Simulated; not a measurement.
# CH₂N (quartet): from Hartree-Fock to the top rungs at angle C2–N1–H3 = 142.5°, cc-pVDZ, part 2 of 2

Gaussian basis; cc-pVDZ, core rule «outside noble gas», up to 2 orbitals frozen. Earlier steps stand in the parts before.

## 9. CASSCF and MRCISD+Q, 5 electrons in 5 orbitals

The input, in.yaml:

```yaml
crystal:
  periodic: [false, false, false]
  atoms:
    - {symbol: N, position_ang: [-0.070093, 0.064237, 0.650841]}
    - {symbol: C, position_ang: [0.159884, -0.096811, -0.755193]}
    - {symbol: H, position_ang: [-0.317959, 0.764223, 1.361863]}
    - {symbol: H, position_ang: [-0.613193, -0.503276, -1.407240]}
basis:
  gaussian: {orbitals: cc-pVDZ}
magnetization: {spin_polarized: false, initial_magnetization: 3}
correlation: {method: fic_mrcisd_q, electrons: outside_noble_gas, active_space: {window: {electrons: 5, orbitals: 5}}}
```

Command:

```bash
$ dft run in.yaml --threads 1 --pin off --events-out ev --progress --plain --max-ram 2393MiB
```

Output, cut to the lines that bear on the results:

```text
Functional definition: HF
  name "HF"
  cite "Fock, Z. Phys. 61, 126 (1930) doi:10.1007/BF01340294"
  parent pbe
[...]
359 factors; integrals over basis functions are off by at most 1.0e-3 eV
[...]
mean field -2538.47441398 eV, -93.2872140740 hartree, gradient 5.3e-6 eV, S^2 3.750000; 4 other end points of the search recorded, 0 dependent functions left out
reference -2538.47441398 eV, -93.2872140740 hartree; 9, 6 occupied and 29, 32 virtual orbitals, 359 factors
state -2539.00949209 eV, -93.3068778318 hartree
contracted CI cycle   1: correlation 0.00000000 eV, 0.0000000000 hartree, residual 2.32e1 eV
contracted CI cycle   2: correlation -5.84992657 eV, -0.2149808362 hartree, residual 3.79e0 eV
contracted CI cycle   3: correlation -6.03907665 eV, -0.2219319735 hartree, residual 1.06e0 eV
contracted CI cycle   4: correlation -6.05623979 eV, -0.2225627073 hartree, residual 3.41e-1 eV
[...]
contracted CI cycle   4: correlation -6.07934263 eV, -0.2234117209 hartree, residual 3.49e-1 eV
contracted CI cycle   5: correlation -6.08143767 eV, -0.2234887121 hartree, residual 1.29e-1 eV
contracted CI cycle   6: correlation -6.08170857 eV, -0.2234986677 hartree, residual 4.61e-2 eV
contracted CI cycle   7: correlation -6.08174246 eV, -0.2234999130 hartree, residual 1.63e-2 eV
contracted CI cycle   8: correlation -6.08174651 eV, -0.2235000620 hartree, residual 5.61e-3 eV
contracted CI cycle   9: correlation -6.08174701 eV, -0.2235000801 hartree, residual 2.00e-3 eV
contracted CI cycle  10: correlation -6.08174708 eV, -0.2235000827 hartree, residual 7.91e-4 eV
state -2538.99131961 eV, -93.3062100055 hartree; corrected -2545.57600643 eV, -93.5481927831 hartree
state -2538.99131961 eV, -93.3062100055 hartree; corrected -2545.57600643 eV, -93.5481927831 hartree
WARN: the results are in doubt because another end's mean lies 0.018 eV lower, and its corrected mean 0.010 eV higher
Total energy: -2545.57600643 eV, -93.5481927831 hartree
In doubt: another end's mean lies 0.018 eV lower, and its corrected mean 0.010 eV higher
```

It took 1.4 s on 1 thread of Arm Neoverse V1, shared host.

From the report: 25 determinants; active occupations 1.98, 1.00, 1.00, 1.00, 0.02. The program marks this result as in doubt; its last lines say why.

## 10. CASSCF and NEVPT2, 5 electrons in 5 orbitals

in.yaml, as its differences from that of step 9:

```diff
@@ -10,2 +10,2 @@
 magnetization: {spin_polarized: false, initial_magnetization: 3}
-correlation: {method: fic_mrcisd_q, electrons: outside_noble_gas, active_space: {window: {electrons: 5, orbitals: 5}}}
+correlation: {method: sc_nevpt2, electrons: outside_noble_gas, active_space: {window: {electrons: 5, orbitals: 5}}}
```

The command is unchanged.

Output, cut to the lines that bear on the results:

```text
Functional definition: HF
  name "HF"
  cite "Fock, Z. Phys. 61, 126 (1930) doi:10.1007/BF01340294"
  parent pbe
[...]
359 factors; integrals over basis functions are off by at most 1.0e-3 eV
[...]
mean field -2538.47441398 eV, -93.2872140740 hartree, gradient 5.3e-6 eV, S^2 3.750000; 4 other end points of the search recorded, 0 dependent functions left out
reference -2538.47441398 eV, -93.2872140740 hartree; 9, 6 occupied and 29, 32 virtual orbitals, 359 factors
state -2539.00949209 eV, -93.3068778318 hartree
state -2539.00949209 eV, -93.3068778318 hartree; corrected -2544.57387403 eV, -93.5113650963 hartree
state -2538.99131961 eV, -93.3062100055 hartree
state -2538.99131961 eV, -93.3062100055 hartree; corrected -2544.56933016 eV, -93.5111981124 hartree
state -2539.00949209 eV, -93.3068778318 hartree; corrected -2544.57387403 eV, -93.5113650963 hartree
the orbitals are reached from a further start. From the first start the search ends at -2538.99130503 eV, -93.3062094696 hartree
Total energy: -2544.57387403 eV, -93.5113650963 hartree
```

Run time: 0.75 s. Hardware: 1 thread of Arm Neoverse V1, shared host.

From the report: 25 determinants; active occupations 1.98, 1.00, 1.00, 1.00, 0.02.

## 11. CASSCF and MRCISD+Q, 11 electrons in 10 orbitals

in.yaml, as its differences from that of step 10:

```diff
@@ -10,2 +10,2 @@
 magnetization: {spin_polarized: false, initial_magnetization: 3}
-correlation: {method: sc_nevpt2, electrons: outside_noble_gas, active_space: {window: {electrons: 5, orbitals: 5}}}
+correlation: {method: fic_mrcisd_q, electrons: outside_noble_gas, active_space: {window: {electrons: 11, orbitals: 10}, shells: [{species: C, l: s, shell: 2}, {species: C, l: p, shell: 2}, {species: H, l: s, shell: 1}, {species: "N", l: s, shell: 2}, {species: "N", l: p, shell: 2}]}}
```

The command is unchanged.

Output, cut to the lines that bear on the results:

```text
Functional definition: HF
  name "HF"
  cite "Fock, Z. Phys. 61, 126 (1930) doi:10.1007/BF01340294"
  parent pbe
[...]
693 factors; integrals over basis functions are off by at most 1.7e-7 eV
[...]
mean field -2538.47444980 eV, -93.2872153903 hartree, gradient 5.3e-6 eV, S^2 3.750000; 4 other end points of the search recorded, 0 dependent functions left out
reference -2538.47444980 eV, -93.2872153903 hartree; 9, 6 occupied and 29, 32 virtual orbitals, 693 factors
state -2540.52628656 eV, -93.3626190006 hartree
contracted CI cycle   1: correlation 0.00000000 eV, 0.0000000000 hartree, residual 2.09e1 eV
contracted CI cycle   2: correlation -4.63410035 eV, -0.1703000466 hartree, residual 3.81e0 eV
contracted CI cycle   3: correlation -4.79239493 eV, -0.1761172653 hartree, residual 7.13e-1 eV
contracted CI cycle   4: correlation -4.79852633 eV, -0.1763425899 hartree, residual 1.63e-1 eV
contracted CI cycle   5: correlation -4.79884038 eV, -0.1763541311 hartree, residual 3.70e-2 eV
contracted CI cycle   6: correlation -4.79885622 eV, -0.1763547133 hartree, residual 7.99e-3 eV
contracted CI cycle   7: correlation -4.79885694 eV, -0.1763547396 hartree, residual 1.73e-3 eV
contracted CI cycle   8: correlation -4.79885697 eV, -0.1763547408 hartree, residual 3.75e-4 eV
state -2540.52628656 eV, -93.3626190006 hartree; corrected -2545.61223388 eV, -93.5495241171 hartree
Total energy: -2545.61223388 eV, -93.5495241171 hartree
Checks for a lower state left out: starts, orbital_swaps
```

It took 11 s on 1 thread of Arm Neoverse V1, shared host; peak memory 0.77 GiB.

From the report: 25,200 determinants; active occupations 1.99, 1.98, 1.98, 1.97, 1.01, 1.00, 1.00, 0.03, 0.02, 0.02.

## 12. CASSCF and NEVPT2, 11 electrons in 10 orbitals

The input, in.yaml:

```yaml
crystal:
  periodic: [false, false, false]
  atoms:
    - {symbol: N, position_ang: [-0.070093, 0.064237, 0.650841]}
    - {symbol: C, position_ang: [0.159884, -0.096811, -0.755193]}
    - {symbol: H, position_ang: [-0.317959, 0.764223, 1.361863]}
    - {symbol: H, position_ang: [-0.613193, -0.503276, -1.407240]}
basis:
  gaussian: {orbitals: cc-pVDZ}
magnetization: {spin_polarized: false, initial_magnetization: 3}
correlation: {method: sc_nevpt2, electrons: outside_noble_gas, active_space: {window: {electrons: 11, orbitals: 10}, shells: [{species: C, l: s, shell: 2}, {species: C, l: p, shell: 2}, {species: H, l: s, shell: 1}, {species: "N", l: s, shell: 2}, {species: "N", l: p, shell: 2}]}}
```

The command is unchanged.

Output:

```text
Functional definition: HF
  name "HF"
  cite "Fock, Z. Phys. 61, 126 (1930) doi:10.1007/BF01340294"
  parent pbe
  exchange = exact_x
  correlation = 0
693 factors; integrals over basis functions are off by at most 1.7e-7 eV
mean field evaluation 1: about -2537.0984 eV, gradient 1.3e1 eV
mean field evaluation 2: about -2537.0990 eV, gradient 1.3e1 eV
mean field evaluation 4: about -2538.3899 eV, gradient 1.4e0 eV
mean field evaluation 8: about -2538.4568 eV, gradient 2.5e-1 eV
mean field evaluation 16: about -2538.3538 eV, gradient 1.5e0 eV
mean field -2538.47444980 eV, -93.2872153903 hartree, gradient 5.3e-6 eV, S^2 3.750000; 4 other end points of the search recorded, 0 dependent functions left out
reference -2538.47444980 eV, -93.2872153903 hartree; 9, 6 occupied and 29, 32 virtual orbitals, 693 factors
state -2540.52628656 eV, -93.3626190006 hartree
state -2540.52628656 eV, -93.3626190006 hartree; corrected -2544.67218642 eV, -93.5149780100 hartree
Total energy: -2544.67218642 eV, -93.5149780100 hartree
Checks for a lower state left out: starts, orbital_swaps
```

Run time: 3.6 s. Hardware: 1 thread of Arm Neoverse V1, shared host.

From the report: 25,200 determinants; active occupations 1.99, 1.98, 1.98, 1.97, 1.01, 1.00, 1.00, 0.03, 0.02, 0.02.

## 13. Natural occupations

Natural occupations of the CASSCF valence state about the gap (report; correlated orbitals 2 to 10): 1.981, 1.975, 1.971, 1.006, 1.001, 0.999, 0.032, 0.022, 0.019. The count of effectively unpaired electrons, Σ n²(2 − n)², is 3.01; a single determinant of this spin has 3.

## 14. The ladder

The yardstick is UCCSDT(Q), where the cluster series has nearly closed. Rows without a time come out of other runs: HF, MP2 and CCSD of CCSD(T), CCSDT of CCSDT(Q), CASSCF and MRCISD of the multireference runs.

Differences are taken before rounding.

| method | energy from the lowest RHF (meV) | from UCCSDT(Q) (meV) | time |
| --- | --- | --- | --- |
| RHF | 0.0 | +7179.7 |  |
| UHF | -215.5 | +6964.2 |  |
| RMP2 | -6142.9 | +1036.8 |  |
| UMP2 | -6137.6 | +1042.1 |  |
| CISD | -6569.5 | +610.3 | 4.4 s |
| RCCSD | -6982.4 | +197.4 |  |
| UCCSD | -6986.8 | +192.9 |  |
| RCCSD(T) | -7144.1 | +35.6 | 1.3 s |
| UCCSD(T) | -7145.0 | +34.7 | 1.2 s |
| BCCD(T) | -7144.4 | +35.3 | 1.6 s |
| RCCSDT | -7166.9 | +12.9 |  |
| UCCSDT | -7168.2 | +11.5 |  |
| RCCSDT(Q) | -7177.7 | +2.0 | 34 s |
| UCCSDT(Q) | -7179.7 | 0 | 32 s |
| CASSCF pair | -535.1 | +6644.6 |  |
| NEVPT2 pair | -6099.5 | +1080.3 | 0.75 s |
| CASSCF valence | -2051.9 | +5127.8 |  |
| NEVPT2 valence | -6197.8 | +981.9 | 3.6 s |
| MRCISD valence | -6850.7 | +329.0 |  |
| MRCISD+Q valence | -7137.8 | +41.9 | 11 s |

Among the levels timed on like hardware and quicker than the yardstick, those that no quicker one beats, quickest first: NEVPT2 pair (0.75 s, +1080.3 meV); UCCSD(T) (1.2 s, +34.7 meV).

Not comparable, so not listed: CASSCF and MRCISD+Q, 5 electrons in 5 orbitals (they don't share determinant, frozen orbitals or solution with the rows shown, or repeat one).

## 15. Outcome

The summary covers parts 1 to 2.

```
                         quantity                                                                     value
   UCCSDT(Q) below the RHF energy                                                                -7.1797 eV
              RMP2 from UCCSDT(Q)                                                               +1036.8 meV
              UMP2 from UCCSDT(Q)                                                               +1042.1 meV
             RCCSD from UCCSDT(Q)                                                                +197.4 meV
          RCCSD(T) from UCCSDT(Q)                                                                 +35.6 meV
          UCCSD(T) from UCCSDT(Q)                                                                 +34.7 meV
         RCCSDT(Q) from UCCSDT(Q)                                                                  +2.0 meV
       NEVPT2 pair from UCCSDT(Q)                                                               +1080.3 meV
    NEVPT2 valence from UCCSDT(Q)                                                                +981.9 meV
  MRCISD+Q valence from UCCSDT(Q)                                                                 +41.9 meV
levels within 1 kcal/mol (43 meV)  RCCSD(T), UCCSD(T), BCCD(T), RCCSDT, UCCSDT, RCCSDT(Q), MRCISD+Q valence
                    T1 diagnostic                                                                     0.030
   effectively unpaired electrons                                                                      3.01
```

RCCSD(T) lands +35.6 meV from the yardstick (0.5 % of the correlation energy). One determinant dominates. Of the multireference levels listed MRCISD+Q valence comes nearest in total energy (+41.9 meV), which doesn't show that its space is the better one. These misses are within one basis, not against nature; the frozen cores of restricted and unrestricted runs differ, which can shift their rows.

UCCSD(T) reaches 34.7 meV from the reference in 1.2 s, where UCCSDT(Q) took 32 s; the quickest level in the cost chart, NEVPT2 pair, takes 0.75 s and misses by 1080.3 meV.
